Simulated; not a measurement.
**BeBH (quintet): one geometry, many settings**

What do other methods and options give for BeBH (quintet) at this geometry, and how long do they take?

The runs use an electronic-structure code, Gaussian basis; the settings change from run to run.

37 further runs of the same task are left out: 14 for a known fault of the program, 1 for a mislabelled method, 9 that didn't finish, 13 set aside as unsound or not needed.

## (1) The geometry

The geometry is a PBE0/def2-TZVP stationary point (not a proven minimum) of the parent state, kept for this charge and spin.

3 atoms, charge 0, spin multiplicity 5.

Atoms are counted from 1 here; the program's logs count them from 0.

Bond lengths: B1–Be2 1.813 Å, B1–H3 1.189 Å. Angles: Be2–B1–H3 180.0°.

## (2) CCSD(T) on ROHF/def2-mTZVP

in.yaml reads:

```yaml
crystal:
  periodic: [false, false, false]
  atoms:
    - {symbol: B, position_ang: [0.000000, 0.000000, 0.207806]}
    - {symbol: Be, position_ang: [0.000000, 0.000000, -1.605007]}
    - {symbol: H, position_ang: [0.000000, 0.000000, 1.397201]}
basis:
  gaussian: {orbitals: def2-mTZVP, fitting: {mean_field: def2-universal-jkfit}}
magnetization: {spin_polarized: false, initial_magnetization: 4}
correlation: {method: ccsd_t, electrons: outside_noble_gas}
accuracy: high
```

Launch:

```bash
$ dft run in.yaml --threads 1 --pin off --events-out ev --progress --plain --max-ram 2393MiB
```

Standard output:

```text
Functional definition: HF
  name "HF"
  cite "Fock, Z. Phys. 61, 126 (1930) doi:10.1007/BF01340294"
  parent pbe
  exchange = exact_x
  correlation = 0
144 factors; integrals over basis functions are off by at most 3.6e-1 eV
mean field evaluation 1: about -1077.4451 eV, gradient 9.3e0 eV
mean field evaluation 2: about -1078.9367 eV, gradient 3.9e0 eV
mean field evaluation 4: about -1079.5256 eV, gradient 7.8e-1 eV
mean field evaluation 8: about -1079.5388 eV, gradient 2.8e-8 eV
mean field evaluation 16: about -1075.0820 eV, gradient 4.2e0 eV
mean field evaluation 32: about -1075.8730 eV, gradient 6.3e-3 eV
mean field -1079.53881646 eV, -39.6723197671 hartree, gradient 2.8e-8 eV, S^2 6.000000; 0 other end points of the search recorded, 0 dependent functions left out
2 core orbitals not correlated: weight in the atoms' cores, before any rotation towards them, 1.000 or more for the frozen orbitals, at most 0.000 for the correlated occupied ones
reference -1079.53881646 eV, -39.6723197671 hartree; 5, 1 occupied and 26, 30 virtual orbitals, 144 factors
second order -1.43789395 eV of doubles, -0.01309889 eV of singles
cycle   1  -1.74315269 eV  change   -2.9e-1 eV  update   5.2e-2
cycle   2  -1.88614697 eV  change   -1.4e-1 eV  update   2.5e-2
cycle   3  -1.90272409 eV  change   -1.7e-2 eV  update   1.1e-2
cycle   4  -1.90664048 eV  change   -3.9e-3 eV  update   5.0e-3
cycle   5  -1.90825393 eV  change   -1.6e-3 eV  update   2.3e-3
cycle   6  -1.90841785 eV  change   -1.6e-4 eV  update   8.2e-4
cycle   7  -1.90871979 eV  change   -3.0e-4 eV  update   2.4e-4
cycle   8  -1.90869195 eV  change    2.8e-5 eV  update   7.3e-5
cycle   9  -1.90866823 eV  change    2.4e-5 eV  update   2.3e-5
cycle  10  -1.90867654 eV  change   -8.3e-6 eV  update   7.0e-6
cycle  11  -1.90867805 eV  change   -1.5e-6 eV  update   2.6e-6
cycle  12  -1.90867745 eV  change    6.0e-7 eV  update   1.1e-6
cycle  13  -1.90867664 eV  change    8.1e-7 eV  update   4.3e-7
cycle  14  -1.90867670 eV  change   -6.4e-8 eV  update   1.3e-7
cycle  15  -1.90867676 eV  change   -5.8e-8 eV  update   4.6e-8
cycle  16  -1.90867677 eV  change   -1.6e-8 eV  update   1.9e-8
cycle  17  -1.90867679 eV  change   -1.6e-8 eV  update   2.6e-8
cycle  18  -1.90867680 eV  change   -8.3e-9 eV  update   9.2e-9
cycle  19  -1.90867680 eV  change   -1.9e-9 eV  update   2.8e-9
cycle  20  -1.90867680 eV  change   4.6e-11 eV  update  9.0e-10
cycle  21  -1.90867680 eV  change   8.1e-11 eV  update  3.0e-10
perturbative correction -0.05553057 eV, -0.0020407106 hartree
Total energy: -1081.50302382 eV, -39.7445030564 hartree
```

Wall time 0.58 s (1 thread of Intel Xeon at 2.70GHz, shared host).

From the report: correlation -1.9642 eV; T1 0.027; largest double amplitude 0.08.

## (3) NEVPT2(4,5)/6-31G*

in.yaml reads:

```yaml
crystal:
  periodic: [false, false, false]
  atoms:
    - {symbol: B, position_ang: [0.000000, 0.000000, 0.207806]}
    - {symbol: Be, position_ang: [0.000000, 0.000000, -1.605007]}
    - {symbol: H, position_ang: [0.000000, 0.000000, 1.397201]}
basis:
  gaussian: {orbitals: "6-31G*", fitting: {mean_field: def2-universal-jkfit}}
magnetization: {spin_polarized: false, initial_magnetization: 4}
hamiltonian: {pseudopotentials: {relativity: scalar}}
correlation: {method: sc_nevpt2, electrons: outside_noble_gas, active_space: {window: {electrons: 4, orbitals: 5}, states: [{multiplicity: 5, weights: [0.5, 1, 0.5, 1]}]}}
```

Launched as before.

Standard output:

```text
Functional definition: HF
  name "HF"
  cite "Fock, Z. Phys. 61, 126 (1930) doi:10.1007/BF01340294"
  parent pbe
  exchange = exact_x
  correlation = 0
144 factors; integrals over basis functions are off by at most 4.2e-1 eV
mean field evaluation 1: about -1077.7852 eV, gradient 9.2e0 eV
mean field evaluation 2: about -1079.1715 eV, gradient 4.5e0 eV
mean field evaluation 4: about -1079.7955 eV, gradient 1.1e0 eV
mean field evaluation 8: about -1079.8126 eV, gradient 1.7e-6 eV
mean field -1079.81259598 eV, -39.6823809789 hartree, gradient 1.7e-6 eV, S^2 6.000000; 0 other end points of the search recorded, 0 dependent functions left out
reference -1079.81259598 eV, -39.6823809789 hartree; 7, 3 occupied and 25, 29 virtual orbitals, 144 factors
state -1079.63680686 eV, -39.6759208481 hartree
state -1075.92605949 eV, -39.5395533974 hartree
state -1075.29226138 eV, -39.5162617463 hartree
state -1074.75778331 eV, -39.4966200395 hartree
state -1079.63680686 eV, -39.6759208481 hartree; corrected -1081.27235892 eV, -39.7360262777 hartree
state -1075.92605949 eV, -39.5395533974 hartree; corrected -1077.15932752 eV, -39.5848751617 hartree
state -1075.29226138 eV, -39.5162617463 hartree; corrected -1077.10163763 eV, -39.5827550970 hartree
state -1074.75778331 eV, -39.4966200395 hartree; corrected -1076.44273025 eV, -39.5585406976 hartree
Total energy: -1077.59635202 eV, -39.6009355155 hartree
Relativity: scalar
```

Wall time 0.3 s (1 thread of Intel Xeon at 2.70GHz, shared host).

From the report: 3 determinants; active occupations (of the averaged states) 1.00, 0.83, 0.83, 0.67, 0.67.

## (4) BCCD on UHF/def2-mTZVP

in.yaml reads:

```yaml
crystal:
  periodic: [false, false, false]
  atoms:
    - {symbol: B, position_ang: [0.000000, 0.000000, 0.207806]}
    - {symbol: Be, position_ang: [0.000000, 0.000000, -1.605007]}
    - {symbol: H, position_ang: [0.000000, 0.000000, 1.397201]}
basis:
  gaussian: {orbitals: def2-mTZVP}
magnetization: {spin_polarized: true, initial_magnetization: 4}
correlation: {method: bccd, electrons: valence}
scf: {omitted_lower_state_checks: [cluster_reference]}
```

Same command.

Standard output:

```text
Functional definition: HF
  name "HF"
  cite "Fock, Z. Phys. 61, 126 (1930) doi:10.1007/BF01340294"
  parent pbe
  exchange = exact_x
  correlation = 0
these checks for a lower state are left out or cut short: cluster_reference
356 factors; integrals over basis functions are off by at most 1.1e-3 eV
mean field evaluation 1: about -1077.4731 eV, gradient 9.1e0 eV
mean field evaluation 2: about -1077.4874 eV, gradient 9.1e0 eV
mean field evaluation 4: about -1079.2363 eV, gradient 2.6e0 eV
mean field evaluation 8: about -1079.5647 eV, gradient 2.0e-1 eV
mean field -1079.56573901 eV, -39.6733091527 hartree, gradient 3.9e-6 eV, S^2 6.004304; 0 other end points of the search recorded, 0 dependent functions left out
1 core orbitals not correlated: weight in the atoms' cores, before any rotation towards them, 1.000 or more for the frozen orbitals, at most 0.000 for the correlated occupied ones
reference -1079.56573901 eV, -39.6733091527 hartree; 6, 2 occupied and 26, 30 virtual orbitals, 356 factors
second order -1.77113226 eV of doubles, -0.00000000 eV of singles
cycle   1  -2.10636510 eV  change   -3.4e-1 eV  update   5.2e-2
cycle   2  -2.25389835 eV  change   -1.5e-1 eV  update   2.6e-2
cycle   3  -2.26922808 eV  change   -1.5e-2 eV  update   1.3e-2
cycle   4  -2.27008514 eV  change   -8.6e-4 eV  update   6.4e-3
cycle   5  -2.27087239 eV  change   -7.9e-4 eV  update   3.0e-3
cycle   6  -2.27002185 eV  change    8.5e-4 eV  update   1.1e-3
cycle   7  -2.27021573 eV  change   -1.9e-4 eV  update   3.6e-4
cycle   8  -2.27029026 eV  change   -7.5e-5 eV  update   1.3e-4
cycle   9  -2.27024671 eV  change    4.4e-5 eV  update   3.3e-5
cycle  10  -2.27026054 eV  change   -1.4e-5 eV  update   9.7e-6
cycle  11  -2.27025751 eV  change    3.0e-6 eV  update   3.6e-6
Total energy: -1081.83599652 eV, -39.7567395773 hartree
Checks for a lower state left out: cluster_reference
```

Wall time 0.85 s (1 thread of Intel Xeon at 2.70GHz, shared host).

From the report: ⟨S²⟩ of the determinant 6.004 (pure quintet: 6.00); correlation -2.2703 eV; largest double amplitude 0.07.

## (5) MP2 on UHF/6-31++G**

in.yaml: that of step 4 with these lines changed.

```diff
@@ -7,5 +7,4 @@
 basis:
-  gaussian: {orbitals: def2-mTZVP}
+  gaussian: {orbitals: "6-31++G**"}
 magnetization: {spin_polarized: true, initial_magnetization: 4}
-correlation: {method: bccd, electrons: valence}
-scf: {omitted_lower_state_checks: [cluster_reference]}
+correlation: {method: mp2, electrons: valence}
```

Same command.

Standard output:

```text
Functional definition: HF
  name "HF"
  cite "Fock, Z. Phys. 61, 126 (1930) doi:10.1007/BF01340294"
  parent pbe
  exchange = exact_x
  correlation = 0
382 factors; integrals over basis functions are off by at most 1.1e-3 eV
mean field evaluation 1: about -1077.3679 eV, gradient 9.8e0 eV
mean field evaluation 2: about -1077.3829 eV, gradient 9.8e0 eV
mean field evaluation 4: about -1079.3391 eV, gradient 2.8e0 eV
mean field evaluation 8: about -1079.6981 eV, gradient 2.0e-1 eV
mean field -1079.69917891 eV, -39.6782129785 hartree, gradient 3.5e-6 eV, S^2 6.003701; 0 other end points of the search recorded, 0 dependent functions left out
1 core orbitals not correlated: weight in the atoms' cores, before any rotation towards them, 1.000 or more for the frozen orbitals, at most 0.000 for the correlated occupied ones
reference -1079.69917891 eV, -39.6782129785 hartree; 6, 2 occupied and 37, 41 virtual orbitals, 382 factors
second order -1.73620138 eV of doubles, -0.00000000 eV of singles
Total energy: -1081.43538029 eV, -39.7420172023 hartree
```

Run time: 0.46 s. Hardware: 1 thread of Intel Xeon at 2.70GHz, shared host.

From the report: ⟨S²⟩ of the determinant 6.004 (pure quintet: 6.00).

## (6) CCSDT(Q)/B on UHF/STO-3G

in.yaml: that of step 5 with these lines changed.

```diff
@@ -7,4 +7,6 @@
 basis:
-  gaussian: {orbitals: "6-31++G**"}
+  gaussian: {orbitals: STO-3G}
 magnetization: {spin_polarized: true, initial_magnetization: 4}
-correlation: {method: mp2, electrons: valence}
+correlation: {method: ccsdt_q_b, electrons: outside_noble_gas}
+scf: {lower_state_search: off}
+output: {forces: true}
```

Same command.

Standard output:

```text
Functional definition: HF
  name "HF"
  cite "Fock, Z. Phys. 61, 126 (1930) doi:10.1007/BF01340294"
  parent pbe
  exchange = exact_x
  correlation = 0
these checks for a lower state are left out or cut short: starts, cluster_reference, orbital_swaps, neighbouring_geometries, increment
166 factors; integrals over basis functions are off by at most 2.2e-7 eV
mean field evaluation 1: about -1061.3941 eV, gradient 8.2e0 eV
mean field evaluation 2: about -1061.4175 eV, gradient 8.2e0 eV
mean field evaluation 4: about -1063.7136 eV, gradient 2.9e0 eV
mean field evaluation 8: about -1064.0796 eV, gradient 6.2e-4 eV
mean field -1064.07940408 eV, -39.1041968411 hartree, gradient 1.4e-6 eV, S^2 6.006140; 0 other end points of the search recorded, 0 dependent functions left out
2 core orbitals not correlated: weight in the atoms' cores, before any rotation towards them, 1.000 or more for the frozen orbitals, at most 0.000 for the correlated occupied ones
reference -1064.07940408 eV, -39.1041968411 hartree; 5, 1 occupied and 4, 8 virtual orbitals, 166 factors
second order -0.83874842 eV of doubles, -0.00000000 eV of singles
cycle   1  -1.10573405 eV  change   -2.7e-1 eV  update   6.1e-2
cycle   2  -1.31566787 eV  change   -2.1e-1 eV  update   3.2e-2
cycle   3  -1.33056104 eV  change   -1.5e-2 eV  update   9.6e-3
cycle   4  -1.33799295 eV  change   -7.4e-3 eV  update   4.8e-3
cycle   5  -1.34108434 eV  change   -3.1e-3 eV  update   2.2e-3
cycle   6  -1.34053723 eV  change    5.5e-4 eV  update   1.0e-3
cycle   7  -1.34041578 eV  change    1.2e-4 eV  update   4.2e-4
cycle   8  -1.34076674 eV  change   -3.5e-4 eV  update   1.7e-4
cycle   9  -1.34069166 eV  change    7.5e-5 eV  update   4.9e-5
cycle  10  -1.34069385 eV  change   -2.2e-6 eV  update   1.6e-5
cycle  11  -1.34069157 eV  change    2.3e-6 eV  update   7.8e-6
cycle  12  -1.34069569 eV  change   -4.1e-6 eV  update   2.8e-6
cycle  13  -1.34069480 eV  change    8.9e-7 eV  update   8.2e-7
cycle  14  -1.34069422 eV  change    5.8e-7 eV  update   2.7e-7
perturbative correction -0.00046907 eV, -0.0000172382 hartree
the calculation of the forces begins
mean field evaluation 16: about -1064.0794 eV, gradient 1.4e-6 eV
Total energy: -1065.42056738 eV, -39.1534836833 hartree
Atom 0 at     0.000000     0.000000     0.207806 Å, force    -0.000000    -0.000000    -1.580731 eV/Å
Atom 1 at     0.000000     0.000000    -1.605007 Å, force     0.000000     0.000000     1.935086 eV/Å
Atom 2 at     0.000000     0.000000     1.397201 Å, force    -0.000000     0.000000    -0.354356 eV/Å
Dipole moment:    -0.000000     0.000000     0.281600 e Å
Checks for a lower state left out: starts, cluster_reference, orbital_swaps, neighbouring_geometries, increment
```

Wall time 2.6 s (1 thread of Intel Xeon at 2.70GHz, shared host).

From the report: ⟨S²⟩ of the determinant 6.006 (pure quintet: 6.00); correlation -1.3412 eV; T1 0.023; largest double amplitude 0.17.

[end of part 1 of 2]
